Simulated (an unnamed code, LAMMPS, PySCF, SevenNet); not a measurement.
# How well does each level of theory give the cohesive energy of cubic BN?

Reference value: 6.76 eV/atom (measured, static lattice: zero-point vibration energy added; as tabulated in Mejia-Rodriguez and Trickey (2018), arXiv:1807.09216).

```csv
level (code),value (eV/atom),cell (Å³/atom)
Tersoff BNC.tersoff (LAMMPS),7.78,5.33
SevenNet-l3i5 (SevenNet),6.78,5.92
PBE (unnamed code),6.94,5.95
rVV10 (unnamed code),6.95,6.02
Hartree–Fock (PySCF),(withheld),5.85
```

Problem. Complete the blanks.

Solution. 
- Hartree–Fock (PySCF), value (eV/atom): 4.70 ± 0.09

Errors against the reference: Tersoff BNC.tersoff +1.02 eV/atom, SevenNet-l3i5 +0.02 eV/atom, PBE +0.18 eV/atom, rVV10 +0.19 eV/atom, Hartree–Fock -2.06 eV/atom.

Leaving aside Tersoff BNC.tersoff, SevenNet-l3i5, which can be fitted to such values or carry a doubt: Nearest, and too close to rank with a margin of 0.04 eV/atom (twice that across the reference) picked here for doubts on the reference and the settings: PBE (+0.18 eV/atom), rVV10 (+0.19 eV/atom). Hartree–Fock (-2.06 eV/atom) misses by most. PBE, rVV10 and Hartree–Fock all miss the reference by more than 0.1 eV/atom.

A ± on a computed value is a rough bar: the spread of its extrapolation, a floor set from checks against published values, or a statistical error. Tersoff BNC.tersoff: the potential file covers more elements than this solid holds. SevenNet-l3i5: free atoms can lie outside what these potentials were trained on. Each level is taken at its own relaxed cell. The unnamed code's density-functional and Hartree–Fock values are scalar-relativistic unless marked +SOC, with PAW data made under PBE.

Empirical potentials (Tersoff BNC.tersoff) are fitted to chosen data, which need not cover the solid at hand: agreement can be built in, and what lay outside the fit can be far off. Machine-learned potentials (SevenNet-l3i5) are trained on DFT data, which may include these solids.

Differences are worked out from the printed values.

The unnamed code is an electronic-structure program.
